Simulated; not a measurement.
# AlBH (quartet): correlated methods under varied settings at scale of all distances = 0.878

Aim: run AlBH (quartet) at one geometry under a spread of methods and options, and see what each costs and gives.

The runs use an electronic-structure code, Gaussian basis; the settings change from run to run.

20 further runs of the same task are left out: 13 that didn't finish, 7 set aside as unsound or not needed. Runs told in other sessions of the task aren't counted.

## (1) What is computed

The geometry derives from a PBE0/def2-TZVP stationary point (not a proven minimum). All distances are scaled together.

3 atoms, charge 0, spin multiplicity 4.

Atoms are counted from 1 here; the program's logs count them from 0.

Bond lengths: B1–Al2 1.701 Å, Al2–H3 1.385 Å. Angles: B1–Al2–H3 180.0°.

## (2) CCSDT(Q)/B on UHF/6-31G

Contents of in.yaml:

```yaml
crystal:
  periodic: [false, false, false]
  atoms:
    - {symbol: B, position_ang: [0.000000, 0.000000, -1.595326]}
    - {symbol: Al, position_ang: [0.000000, 0.000000, 0.105360]}
    - {symbol: H, position_ang: [0.000000, 0.000000, 1.489966]}
basis:
  gaussian: {orbitals: 6-31G}
magnetization: {spin_polarized: true, initial_magnetization: 3}
correlation: {method: ccsdt_q_b, electrons: valence}
scf: {omitted_lower_state_checks: [cluster_reference]}
```

The run is started by

```bash
$ dft run in.yaml --threads 1 --pin off --events-out ev --progress --plain --max-ram 2393MiB
```

Output (excerpt; [...] marks lines left out):

```text
Functional definition: HF
  name "HF"
  cite "Fock, Z. Phys. 61, 126 (1930) doi:10.1007/BF01340294"
  parent pbe
[...]
494 factors; integrals over basis functions are off by at most 2.1e-7 eV
[...]
mean field -7264.05431444 eV, -266.9490723026 hartree, gradient 1.6e-6 eV, S^2 3.753275; 0 other end points of the search recorded, 0 dependent functions left out
6 core orbitals not correlated: weight in the atoms' cores, before any rotation towards them, 1.000 or more for the frozen orbitals, at most 0.000 for the correlated occupied ones
reference -7264.05431444 eV, -266.9490723026 hartree; 5, 2 occupied and 13, 16 virtual orbitals, 494 factors
second order -1.40194665 eV of doubles, -0.00000000 eV of singles
cycle   1  -1.73212846 eV  change   -3.3e-1 eV  update   6.0e-2
[...]
cycle  16  -1.98907165 eV  change    2.5e-7 eV  update   2.5e-7
perturbative correction -0.00325836 eV, -0.0001197424 hartree
Total energy: -7266.04664444 eV, -267.0222890799 hartree
Checks for a lower state left out: cluster_reference
```

It took 1.2 s on 1 thread of INTEL XEON PLATINUM 8581C at 2.30GHz, shared host.

From the report: ⟨S²⟩ of the determinant 3.753 (pure quartet: 3.75); correlation -1.9923 eV; T1 0.021; largest double amplitude 0.08.

## (3) CISD/def2-SVP

Contents of in.yaml:

```yaml
crystal:
  periodic: [false, false, false]
  atoms:
    - {symbol: B, position_ang: [0.000000, 0.000000, -1.595326]}
    - {symbol: Al, position_ang: [0.000000, 0.000000, 0.105360]}
    - {symbol: H, position_ang: [0.000000, 0.000000, 1.489966]}
basis:
  gaussian: {orbitals: def2-SVP}
magnetization: {spin_polarized: false, initial_magnetization: 3}
correlation: {active_space: {ras: {orbitals: [2, 3, 26], electrons: 7, max_holes: 2, max_particles: 2}, fixed_orbitals: true}}
```

Same command.

Output:

```text
Functional definition: HF
  name "HF"
  cite "Fock, Z. Phys. 61, 126 (1930) doi:10.1007/BF01340294"
  parent pbe
  exchange = exact_x
  correlation = 0
353 factors; integrals over basis functions are off by at most 1.4e-3 eV
mean field evaluation 1: about -7261.0643 eV, gradient 9.3e0 eV
mean field evaluation 2: about -7261.0894 eV, gradient 9.3e0 eV
mean field evaluation 4: about -7262.4105 eV, gradient 1.5e0 eV
mean field evaluation 8: about -7262.4576 eV, gradient 3.1e-1 eV
mean field evaluation 16: about -7262.4593 eV, gradient 3.1e-6 eV
mean field -7262.45931519 eV, -266.8904571613 hartree, gradient 3.1e-6 eV, S^2 3.750000; 0 other end points of the search recorded, 0 dependent functions left out
reference -7262.45931519 eV, -266.8904571613 hartree; 11, 8 occupied and 26, 29 virtual orbitals, 353 factors
state -7265.52166310 eV, -267.0029963713 hartree
Total energy: -7265.52166310 eV, -267.0029963713 hartree
```

It took 0.96 s on 1 thread of INTEL XEON PLATINUM 8581C at 2.30GHz, shared host.

From the report: 10,048 determinants.

## (4) BCCD(T)/6-31G

Contents of in.yaml:

```yaml
crystal:
  periodic: [false, false, false]
  atoms:
    - {symbol: B, position_ang: [0.000000, 0.000000, -1.595326]}
    - {symbol: Al, position_ang: [0.000000, 0.000000, 0.105360]}
    - {symbol: H, position_ang: [0.000000, 0.000000, 1.489966]}
basis:
  gaussian: {orbitals: 6-31G}
magnetization: {spin_polarized: true, initial_magnetization: 3}
hamiltonian: {xc: {name: B3LYP}}
correlation: {method: bccd_t, electrons: outside_noble_gas}
scf: {lower_state_search: off}
```

Same command.

Output (excerpt; [...] marks lines left out):

```text
Functional definition: B3LYP
  name "B3LYP"
  cite "Stephens, Devlin, Chabalowski & Frisch, J. Phys. Chem. 98, 11623 (1994) doi:10.1021/j100096a001"
  cite "Becke, Phys. Rev. A 38, 3098 (1988) doi:10.1103/PhysRevA.38.3098"
  cite "Lee, Yang & Parr, Phys. Rev. B 37, 785 (1988) doi:10.1103/PhysRevB.37.785"
  cite "Vosko, Wilk & Nusair, Can. J. Phys. 58, 1200 (1980) doi:10.1139/p80-159"
[...]
296 factors; integrals over basis functions are off by at most 1.1e-4 eV
[...]
mean field -7282.59540992 eV, -267.6304449941 hartree, gradient 1.4e-6 eV, S^2 3.751033; 0 other end points of the search recorded, 0 dependent functions left out
6 core orbitals not correlated: weight in the atoms' cores, before any rotation towards them, 1.000 or more for the frozen orbitals, at most 0.000 for the correlated occupied ones
reference -7263.80525225 eV, -266.9399194362 hartree; 5, 2 occupied and 13, 16 virtual orbitals, 296 factors
second order -1.54068270 eV of doubles, -0.11773042 eV of singles
cycle   1  -1.96690817 eV  change   -3.1e-1 eV  update   5.1e-2
[...]
cycle  10  -2.11282450 eV  change   -3.2e-6 eV  update   3.6e-6
perturbative correction -0.04795420 eV, -0.0017622844 hartree
Total energy: -7265.96603095 eV, -267.0193265888 hartree
Checks for a lower state left out: stability, starts, cluster_reference, orbital_swaps, neighbouring_geometries, increment
```

Wall time 0.51 s (1 thread of INTEL XEON PLATINUM 8581C at 2.30GHz, shared host).

From the report: ⟨S²⟩ of the determinant 3.751 (pure quartet: 3.75); correlation -2.1608 eV; largest double amplitude 0.08.

## (5) CCSD on UHF/6-31G

in.yaml: that of step 4 with these lines changed.

```diff
@@ -9,4 +9,2 @@
 magnetization: {spin_polarized: true, initial_magnetization: 3}
-hamiltonian: {xc: {name: B3LYP}}
-correlation: {method: bccd_t, electrons: outside_noble_gas}
-scf: {lower_state_search: off}
+correlation: {method: ccsd, electrons: valence}
```

The command is unchanged.

Output (excerpt; [...] marks lines left out):

```text
Functional definition: HF
  name "HF"
  cite "Fock, Z. Phys. 61, 126 (1930) doi:10.1007/BF01340294"
  parent pbe
[...]
296 factors; integrals over basis functions are off by at most 1.1e-4 eV
[...]
mean field -7264.05412805 eV, -266.9490654530 hartree, gradient 1.3e-6 eV, S^2 3.753275; 0 other end points of the search recorded, 0 dependent functions left out
6 core orbitals not correlated: weight in the atoms' cores, before any rotation towards them, 1.000 or more for the frozen orbitals, at most 0.000 for the correlated occupied ones
reference -7264.05412805 eV, -266.9490654530 hartree; 5, 2 occupied and 13, 16 virtual orbitals, 296 factors
second order -1.40193572 eV of doubles, -0.00000000 eV of singles
cycle   1  -1.73211703 eV  change   -3.3e-1 eV  update   5.7e-2
[...]
cycle  11  -1.92583658 eV  change   -2.4e-6 eV  update   2.5e-6
Total energy: -7265.97996463 eV, -267.0198386419 hartree
```

Run time: 0.21 s. Hardware: 1 thread of INTEL XEON PLATINUM 8581C at 2.30GHz, shared host.

From the report: ⟨S²⟩ of the determinant 3.753 (pure quartet: 3.75); correlation -1.9258 eV; T1 0.020; largest double amplitude 0.08.

## (6) CCSDT(Q)/6-31G

in.yaml: that of step 5 with these lines changed.

```diff
@@ -8,3 +8,5 @@
   gaussian: {orbitals: 6-31G}
-magnetization: {spin_polarized: true, initial_magnetization: 3}
-correlation: {method: ccsd, electrons: valence}
+magnetization: {spin_polarized: false, initial_magnetization: 3}
+hamiltonian: {xc: {name: PBE}}
+correlation: {method: ccsdt_q, electrons: valence}
+scf: {lower_state_search: off}
```

Launched as before.

Output (excerpt; [...] marks lines left out):

```text
Functional definition: PBE
  name "PBE"
  cite "Perdew, Burke & Ernzerhof, Phys. Rev. Lett. 77, 3865 (1996) doi:10.1103/PhysRevLett.77.3865"
  parent pbe
[...]
494 factors; integrals over basis functions are off by at most 2.1e-7 eV
[...]
mean field -7277.09438700 eV, -267.4282861307 hartree, gradient 8.4e-6 eV, S^2 3.750000; 0 other end points of the search recorded, 0 dependent functions left out
6 core orbitals not correlated: weight in the atoms' cores, before any rotation towards them, 1.000 or more for the frozen orbitals, at most 0.000 for the correlated occupied ones
reference -7263.70768652 eV, -266.9363339615 hartree; 5, 2 occupied and 13, 16 virtual orbitals, 494 factors
second order -1.56160232 eV of doubles, -0.16379125 eV of singles
cycle   1  -2.03043251 eV  change   -3.1e-1 eV  update   5.5e-2
[...]
cycle  14  -2.24410010 eV  change    2.8e-7 eV  update   4.5e-7
perturbative correction -0.00376287 eV, -0.0001382828 hartree
Total energy: -7265.95554949 eV, -267.0189414020 hartree
Checks for a lower state left out: stability, starts, cluster_reference, orbital_swaps, neighbouring_geometries, increment
```

Run time: 1.4 s. Hardware: 1 thread of INTEL XEON PLATINUM 8581C at 2.30GHz, shared host.

From the report: correlation -2.2479 eV; T1 0.024; largest double amplitude 0.08. The orbitals are Kohn-Sham ones, so correlation energy and T1 don't compare with those on Hartree-Fock orbitals.

## (7) CASSCF(5,5)/6-31G

in.yaml: that of step 6 with these lines changed.

```diff
@@ -9,4 +9,2 @@
 magnetization: {spin_polarized: false, initial_magnetization: 3}
-hamiltonian: {xc: {name: PBE}}
-correlation: {method: ccsdt_q, electrons: valence}
-scf: {lower_state_search: off}
+correlation: {active_space: {window: {electrons: 5, orbitals: 5}}}
```

The command is unchanged.

Output:

```text
Functional definition: HF
  name "HF"
  cite "Fock, Z. Phys. 61, 126 (1930) doi:10.1007/BF01340294"
  parent pbe
  exchange = exact_x
  correlation = 0
296 factors; integrals over basis functions are off by at most 1.1e-4 eV
mean field evaluation 1: about -7262.5663 eV, gradient 8.2e0 eV
mean field evaluation 2: about -7262.6120 eV, gradient 8.3e0 eV
mean field evaluation 4: about -7263.9909 eV, gradient 1.2e0 eV
mean field evaluation 8: about -7264.0296 eV, gradient 6.6e-2 eV
mean field -7264.02972844 eV, -266.9481687842 hartree, gradient 1.3e-6 eV, S^2 3.750000; 0 other end points of the search recorded, 0 dependent functions left out
reference -7264.02972844 eV, -266.9481687842 hartree; 11, 8 occupied and 13, 16 virtual orbitals, 296 factors
state -7264.41039958 eV, -266.9621581905 hartree
Total energy: -7264.41039958 eV, -266.9621581905 hartree
```

It took 0.18 s on 1 thread of INTEL XEON PLATINUM 8581C at 2.30GHz, shared host.

From the report: 25 determinants; active occupations 1.98, 1.00, 1.00, 1.00, 0.02.

## (8) NEVPT2(5,8)/STO-3G

in.yaml: that of step 7 with these lines changed.

```diff
@@ -7,4 +7,6 @@
 basis:
-  gaussian: {orbitals: 6-31G}
+  gaussian: {orbitals: STO-3G}
 magnetization: {spin_polarized: false, initial_magnetization: 3}
-correlation: {active_space: {window: {electrons: 5, orbitals: 5}}}
+correlation: {method: sc_nevpt2, electrons: outside_noble_gas, active_space: {window: {electrons: 5, orbitals: 8}, states: [{multiplicity: 4, weights: [1, 0.5, 1, 1]}], root: 1}}
+accuracy: high
+output: {forces: true}
```

Launched as before.

Output (excerpt; [...] marks lines left out):

```text
Functional definition: HF
  name "HF"
  cite "Fock, Z. Phys. 61, 126 (1930) doi:10.1007/BF01340294"
  parent pbe
[...]
247 factors; integrals over basis functions are off by at most 1.4e-8 eV
[...]
mean field -7176.20731986 eV, -263.7207547967 hartree, gradient 1.6e-8 eV, S^2 3.750000; 0 other end points of the search recorded, 0 dependent functions left out
reference -7176.20731986 eV, -263.7207547967 hartree; 11, 8 occupied and 4, 7 virtual orbitals, 247 factors
state -7177.38513444 eV, -263.7640386842 hartree
state -7171.70953140 eV, -263.5554641195 hartree
state -7171.70953140 eV, -263.5554641195 hartree
state -7171.60501253 eV, -263.5516231218 hartree
state -7177.38513444 eV, -263.7640386842 hartree; corrected -7177.65951298 eV, -263.7741219097 hartree
state -7171.70953140 eV, -263.5554641195 hartree; corrected -7171.97625051 eV, -263.5652658660 hartree
state -7171.70953140 eV, -263.5554641195 hartree; corrected -7171.97625051 eV, -263.5652658660 hartree
state -7171.60501253 eV, -263.5516231218 hartree; corrected -7171.87231503 eV, -263.5614463078 hartree
an earlier search ended where averaged states of different weights were degenerate, so these states were given the mean of their weights and the orbitals were optimised with it
[...]
Total energy: -7171.97625051 eV, -263.5652658660 hartree
Atom 0 at     0.000000     0.000000    -1.595326 Å, force     0.000000    -0.000000   -12.423157 eV/Å
Atom 1 at     0.000000     0.000000     0.105360 Å, force    -0.000000     0.000000     9.711867 eV/Å
Atom 2 at     0.000000     0.000000     1.489966 Å, force     0.000000    -0.000000     2.711290 eV/Å
Dipole moment:    -0.000000     0.000000    -0.105715 e Å
```

Run time: 1 s. Hardware: 1 thread of INTEL XEON PLATINUM 8581C at 2.30GHz, shared host.

From the report: 160 determinants; active occupations (of the averaged states) 1.95, 0.99, 0.65, 0.65, 0.36, 0.36, 0.02, 0.00.

## (9) CASSCF(7,6)/6-31G

Contents of in.yaml:

```yaml
crystal:
  periodic: [false, false, false]
  atoms:
    - {symbol: B, position_ang: [0.000000, 0.000000, -1.595326]}
    - {symbol: Al, position_ang: [0.000000, 0.000000, 0.105360]}
    - {symbol: H, position_ang: [0.000000, 0.000000, 1.489966]}
basis:
  gaussian: {orbitals: 6-31G, point_charges: [{charge: 0.50, position_ang: [3.843, 0.227, 0.454]}]}
magnetization: {spin_polarized: false, initial_magnetization: 3}
correlation: {active_space: {window: {electrons: 7, orbitals: 6}, states: [{multiplicity: 4, weights: [1, 0.5, 1, 0.5]}], root: 0}}
accuracy: high
```

The command is unchanged.

Output:

```text
Functional definition: HF
  name "HF"
  cite "Fock, Z. Phys. 61, 126 (1930) doi:10.1007/BF01340294"
  parent pbe
  exchange = exact_x
  correlation = 0
523 factors; integrals over basis functions are off by at most 3.5e-9 eV
mean field evaluation 1: about -7262.5241 eV, gradient 8.1e0 eV
mean field evaluation 2: about -7262.5324 eV, gradient 8.1e0 eV
mean field evaluation 4: about -7263.9116 eV, gradient 1.2e0 eV
mean field evaluation 8: about -7263.9531 eV, gradient 3.0e-3 eV
mean field -7263.95309091 eV, -266.9453524067 hartree, gradient 2.3e-8 eV, S^2 3.750000; 0 other end points of the search recorded, 0 dependent functions left out
reference -7263.95309091 eV, -266.9453524067 hartree; 11, 8 occupied and 13, 16 virtual orbitals, 523 factors
state -7263.98659117 eV, -266.9465835184 hartree
state -7260.89295295 eV, -266.8328944111 hartree
state -7260.12009093 eV, -266.8044922556 hartree
state -7259.84864478 eV, -266.7945167933 hartree
Total energy: -7263.98659117 eV, -266.9465835184 hartree
```

Run time: 0.39 s. Hardware: 1 thread of INTEL XEON PLATINUM 8581C at 2.30GHz, shared host.

From the report: 90 determinants; active occupations (of the averaged states) 2.00, 1.94, 0.88, 0.84, 0.70, 0.65.

## (10) CISD/6-31G

Contents of in.yaml:

```yaml
crystal:
  periodic: [false, false, false]
  atoms:
    - {symbol: B, position_ang: [0.000000, 0.000000, -1.595326]}
    - {symbol: Al, position_ang: [0.000000, 0.000000, 0.105360]}
    - {symbol: H, position_ang: [0.000000, 0.000000, 1.489966]}
basis:
  gaussian: {orbitals: 6-31G}
magnetization: {spin_polarized: false, initial_magnetization: 3}
correlation: {active_space: {ras: {orbitals: [8, 3, 13], electrons: 19, max_holes: 2, max_particles: 2}, fixed_orbitals: true}}
output: {forces: true}
```

Same command.

Output (excerpt; [...] marks lines left out):

```text
Functional definition: HF
  name "HF"
  cite "Fock, Z. Phys. 61, 126 (1930) doi:10.1007/BF01340294"
  parent pbe
[...]
296 factors; integrals over basis functions are off by at most 1.1e-4 eV
[...]
mean field -7264.02972844 eV, -266.9481687842 hartree, gradient 1.3e-6 eV, S^2 3.750000; 0 other end points of the search recorded, 0 dependent functions left out
reference -7264.02972844 eV, -266.9481687842 hartree; 11, 8 occupied and 13, 16 virtual orbitals, 296 factors
state -7266.04816811 eV, -267.0223450738 hartree
[...]
Total energy: -7266.04816811 eV, -267.0223450738 hartree
Atom 0 at     0.000000     0.000000    -1.595326 Å, force     0.000000     0.000000    -7.979590 eV/Å
Atom 1 at     0.000000     0.000000     0.105360 Å, force     0.000000    -0.000000     3.553864 eV/Å
Atom 2 at     0.000000     0.000000     1.489966 Å, force    -0.000000     0.000000     4.425726 eV/Å
Dipole moment:    -0.000000    -0.000000     0.396116 e Å
```

Wall time 8 s (1 thread of INTEL XEON PLATINUM 8581C at 2.30GHz, shared host).

From the report: 37,787 determinants.

## (11) The runs in one table


| level | correlated | functions | energy (eV) | from FCI (meV) | time |
| --- | --- | --- | --- | --- | --- |
| CCSDT(Q)/B on UHF/6-31G | valence | 24 | -7266.0466 | 0.8 | 1.2 s |
| CISD/def2-SVP | outside noble gas | 37 | -7265.5217 |  | 0.96 s |
| BCCD(T)/6-31G (on B3LYP orbitals) | outside noble gas | 24 | -7265.9660 | 81.4 | 0.51 s |
| CCSD on UHF/6-31G | valence | 24 | -7265.9800 | 67.4 | 0.21 s |
| CCSDT(Q)/6-31G (on PBE orbitals) | valence | 24 | -7265.9555 | 91.8 | 1.4 s |
| CASSCF(5,5)/6-31G |  | 24 | -7264.4104 | 1637.0 | 0.18 s |
| NEVPT2(5,8)/STO-3G (excited root 1 of an average) | outside noble gas | 15 | -7171.9763 |  | 1 s |
| CASSCF(7,6)/6-31G (lowest root of an average, beside a point charge) |  | 24 | -7263.9866 |  | 0.39 s |
| CISD/6-31G | all | 24 | -7266.0482 |  | 8 s |

## (12) Outcome

```
quantity                      value
    runs                          9
quickest  CASSCF(5,5)/6-31G, 0.18 s
 slowest            CISD/6-31G, 8 s
```

In words: Total energies in different bases, with other cores or another treatment of relativity can't be set against each other. CISD/6-31G took 45 times as long as CASSCF(5,5)/6-31G; the jobs differ in more than the method. Among the correlated runs with a miss given, it spans +1 to +92 meV. Hartree-Fock, CASSCF and CASCI lack dynamic correlation by design. Cores frozen from Kohn-Sham orbitals shift the total energy.

Hardware used for the timed runs behind this: one thread of Intel Xeon Platinum 8581C. The machines were shared with other jobs. The program was a development build.
